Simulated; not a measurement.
# Property card for Eu

Eu:
```xyz
1
Lattice="-2.2128 2.2128 2.2128 2.2128 -2.2128 2.2128 2.2128 2.2128 -2.2128" Properties=species:S:1:pos:R:3 pbc="T T T"
Eu     0.0000     0.0000     0.0000
```
The run is spin-polarised; directions of the spins, atom by atom: ↑.

Space group Im-3m (No. 229), bcc (W type); conventional cell a = b = c = 4.4255 Å, α = β = γ = 90.00°.

Method: r²SCAN+D4 (plane waves, PAW). The cell and atoms are relaxed at this level. Other levels are named where they apply.

Cell and energy:

```json
{
 "volume_per_atom": "43.34 Å³",
 "density": "5.82 g/cm³"
}
```

Electronic structure:

```json
{
  "electronic_character": "metallic (no gap)",
  "Density of states at the Fermi level": "1.8 states/eV per atom (mean over ±0.08 eV)"
}
```

Magnetism:

```json
{
  "magnetic_order": "ferromagnetic",
  "net_moment": "7.85 μB per atom"
}
```

Mechanics:

```json
{
  "Bulk modulus (Birch–Murnaghan fit)": "146 kbar",
  "Pressure derivative B′": "3.5",
  "Elastic constants (relaxed ions, GPa)": "C11 = 17.7, C12 = 12.9, C44 = 13.0",
  "mechanical_stability": "stable (all eigenvalues of C positive)",
  "hill_bulk_and_shear_moduli": "14.5 and 6.7 GPa",
  "Young's modulus": "17.5 GPa",
  "Poisson's ratio": "0.30",
  "debye_temperature_from_the_elastic_constants": "102 K"
}
```

Measured values beside these (the calculation is for a static lattice, so differences also hold thermal and zero-point effects unless the basis says static lattice):

| quantity | measured | r²SCAN+D4 | basis and source |
|---|---|---|---|
| B₀ (GPa) | 10.9 | 14.6 | room temperature; as given in arXiv:1012.3782 |

The r²SCAN+D4 relaxation kept the symmetry of its start. Magnetic state: ferromagnetic, chosen from 3 collinear starts compared on coarse meshes (ties went to the first, and starts can fall back to one state), not a proven ground state. Textbook magnetic order: helical. Caveat: open 4f shells can settle in a state that is not the lowest. Other orbital occupations within this spin state were not tried. No Hubbard U is applied. The pairwise dispersion correction was not fitted to metals. As this level gives no gap, shear constants depend on the k-mesh and smearing (Fermi–Dirac, 0.1 eV here). Scalar-relativistic: spin–orbit coupling is off unless named, which matters more the heavier the elements.

Potentials: the later of the program's two PAW sets.
